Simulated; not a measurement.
Q: Sr$_{3}$SbN (anti-perovskite, space group No. 221) is relaxed with LDA in a plane-wave PAW code. What lattice parameters of the conventional cell result?

A: a = 5.072 Å.

Q: Is it a metal or does it have a gap at this level?

A: A gap of 0.10 eV, direct.

Measured, for comparison: gap (eV) 1.15 [temperature not stated; phase assumed; as given in arXiv:2404.16494] against 0.10 (no spin–orbit coupling). The calculation is for a static lattice.

Space group Pm-3m (anti-perovskite). The workflow started from a Materials Project entry (that database holds measured and hypothetical structures alike); the Crystallography Open Database copy checked does not list it. Its standing as an ambient phase is unchecked. The cell was relaxed with LDA under the symmetry of its start; of distortions, only those at the zone centre were tested. Spin–orbit coupling is left out wherever it is not named.

Potentials: the later of the program's two PAW sets.
